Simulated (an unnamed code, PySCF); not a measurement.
Reaction: C2H6S (methylsulfanylmethane, SMILES CSC) → C2H6S (SMILES CCS)
Each species at its own B3LYP-D3(BJ)/def2-TZVP minimum (unnamed code), one conformer. Ethanethiol (CCS) has its S-H bond anti to the C-C bond. Its gauche form lies slightly lower, so all calculated values here are somewhat too high, and part of each error below comes from the conformer, not the method.

Wanted: isomerisation energy (enthalpy at 298 K, ideal-gas terms from PySCF's Hessians at B3LYP-D3(BJ)/def2-TZVP), in kcal/mol. Open shells are spin-unrestricted; no spin-orbit coupling. CBS(X,Y): correlation extrapolated as X^-3, Hartree-Fock from the larger set. A bracket is a step between two methods taken in the basis named. The functionals are non-relativistic, so their misses hold any scalar relativity. Double hybrids freeze cores in their MP2 part. '+ core + X2C': CCSD(T) terms for core correlation (cc-pwCVTZ, 1s frozen past Ne) and scalar relativity (cc-pVTZ-DK).

From measured enthalpies of formation at 298 K: -2.2 kcal/mol (G2/97 table in ASE (Curtiss et al.)). The calculations leave out spin-orbit terms.

Task: What does PBE/def2-TZVPD (unnamed code) give here, and how do the other levels compare?

Result: PBE gives -1.0 kcal/mol, 1.2 kcal/mol above it. Errors of the others: PBE0/def2-TZVPD (unnamed code) 0.7; wB97M-V/def2-TZVPD (unnamed code) 0.6; B2PLYP/def2-TZVPD (unnamed code) 0.7; CCSD(T)/CBS(cc-pV(T+d)Z,cc-pV(Q+d)Z) + core + X2C (unnamed code) 0.4; CCSD(T)/CBS(cc-pV(T+d)Z,cc-pV(Q+d)Z) + [CCSDT(Q) - CCSD(T)]/cc-pV(D+d)Z + core + X2C (unnamed code) 0.5 kcal/mol. Nearer than PBE: PBE0/def2-TZVPD, wB97M-V/def2-TZVPD, B2PLYP/def2-TZVPD, CCSD(T)/CBS(cc-pV(T+d)Z,cc-pV(Q+d)Z) + core + X2C, CCSD(T)/CBS(cc-pV(T+d)Z,cc-pV(Q+d)Z) + [CCSDT(Q) - CCSD(T)]/cc-pV(D+d)Z + core + X2C.
